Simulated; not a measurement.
# PBE0/aug-cc-pVTZ run of CO (carbon monoxide)

Aim: the vertical ionisation energy of CO (carbon monoxide) at PBE0/aug-cc-pVTZ, from 2 runs. 

The results are computed with an electronic-structure code.

38 further runs of the same task are left out: 38 set aside as unsound or not needed.

**Experimental background.**

NIST CCCBDB quotes, for the gas: vertical ionisation energy 14.01 eV.

The runs below are set against these values where they give the same quantity.

## (1) The structure to begin with

CO: 2 atoms, total charge 0, spin state singlet. As SMILES, `[C-]#[O+]`. The coordinates come from a PBE0-D4/def2-TZVP relaxation.

Bond lengths: C1–O2 1.123 Å.

## (2) The energy at PBE0/aug-cc-pVTZ

Input file run.yaml:

```yaml
crystal:
  periodic: [false, false, false]
  atoms:
    - {symbol: C, position_ang: [0.479900, -0.155100, 0.247200]}
    - {symbol: O, position_ang: [-0.479900, 0.155100, -0.247200]}
basis:
  gaussian: {orbitals: aug-cc-pVTZ}
hamiltonian: {xc: pbe0}
accuracy: high
output: {orbitals: {seedname: orbitals}}
```

On the command line:

```sh
dft run run.yaml --threads 1 --pin off --max-ram 3480MiB --events-out events.jsonl --progress --plain --runs-dir runs
```

The log of the run:

```text
Warning: RAYON_NUM_THREADS=1 ignored (pool sized by the plan → 1); use --threads N
Functional definition: PBE0
  name "PBE0"
  parameter a = 0.25
  parameter kappa = 0.804
  parameter beta = 0.06672455060314922
  exchange = (1 - a)*pbe_x(kappa = kappa, mu = beta*pi^2/3) + a*exact_x
  correlation = pbe_c(beta = beta)
1246 factors; integrals over basis functions are off by at most 3.0e-9 eV
mean field evaluation 1: about -3079.3589 eV, gradient 3.4e1 eV
mean field evaluation 2: about -3075.5877 eV, gradient 5.8e1 eV
mean field evaluation 4: about -3081.0643 eV, gradient 6.6e-1 eV
mean field evaluation 8: about -3081.0650 eV, gradient 1.0e-2 eV
mean field evaluation 16: about -3081.0650 eV, gradient 6.9e-8 eV
mean field -3081.06497905 eV, -113.2270495594 hartree, gradient 6.9e-8 eV, S^2 0.000000; 0 other end points of the search recorded, 0 dependent functions left out
reference -3081.06498167 eV, -113.2270496556 hartree; 7, 7 occupied and 85, 85 virtual orbitals, 1246 factors
Total energy: -3081.06498167 eV, -113.2270496556 hartree
```

It took 1.8 s on 1 thread of Arm Neoverse V2, shared host; peak memory 0.16 GiB.

## (3) The doublet cation

Input file molecule.yaml:

```yaml
crystal:
  periodic: [false, false, false]
  atoms:
    - symbol: C
      position_ang: [0.479900, -0.155100, 0.247200]
    - symbol: O
      position_ang: [-0.479900, 0.155100, -0.247200]
basis:
  gaussian:
    orbitals: aug-cc-pVTZ
total_charge: 1
magnetization:
  spin_polarized: true
  initial_magnetization: 1
hamiltonian:
  xc: {name: PBE0}
accuracy: high
output: {orbitals: {seedname: orbitals}}
```

On the command line:

```sh
dft run molecule.yaml --threads 1 --pin off --max-ram 3480MiB --events-out events.jsonl --progress --plain --runs-dir runs
```

The log of the run:

```text
Warning: RAYON_NUM_THREADS=1 ignored (pool sized by the plan → 1); use --threads N
Functional definition: PBE0
  name "PBE0"
  parameter a = 0.25
  parameter kappa = 0.804
  parameter beta = 0.06672455060314922
  exchange = (1 - a)*pbe_x(kappa = kappa, mu = beta*pi^2/3) + a*exact_x
  correlation = pbe_c(beta = beta)
1246 factors; integrals over basis functions are off by at most 3.0e-9 eV
mean field evaluation 1: about -3052.6022 eV, gradient 6.8e1 eV
mean field evaluation 2: about -2957.4567 eV, gradient 1.5e2 eV
mean field evaluation 4: about -3067.0195 eV, gradient 3.3e0 eV
mean field evaluation 8: about -3067.0672 eV, gradient 1.6e-1 eV
mean field evaluation 16: about -3067.0684 eV, gradient 3.4e-5 eV
mean field -3067.06841522 eV, -112.7126853257 hartree, gradient 2.5e-8 eV, S^2 0.773806; 0 other end points of the search recorded, 0 dependent functions left out
reference -3067.06841712 eV, -112.7126853956 hartree; 7, 6 occupied and 85, 86 virtual orbitals, 1246 factors
Total energy: -3067.06841712 eV, -112.7126853956 hartree
```

Run time: 2.9 s. Hardware: 1 thread of Arm Neoverse V2, shared host; peak memory 0.19 GiB.

## (4) Summary of results

Level: PBE0/aug-cc-pVTZ.

| quantity | value |
| --- | --- |
| singlet CO: total energy | -113.22705 Eh |
| singlet CO: HOMO energy | -10.74 eV |
| singlet CO: LUMO energy | -0.73 eV |
| singlet CO: HOMO–LUMO gap | 10.00 eV |
| doublet cation: total energy | -112.71269 Eh |
| doublet cation: HOMO energy (highest over α and β) | -23.67 eV |
| doublet cation: LUMO energy (lowest over α and β) | -16.96 eV |
| doublet cation: ⟨S²⟩ | 0.774 |
| vertical ionisation energy (to the doublet cation) | 13.997 eV |

**Reading.** The vertical ionisation energy comes to 14.00 eV (1350 kJ/mol). −ε(HOMO) before ionisation, 10.74 eV, is 3.26 eV below this ionisation energy. The measured vertical value is 14.01 eV (NIST CCCBDB): this level is 0.01 eV (0.1 %) too low.
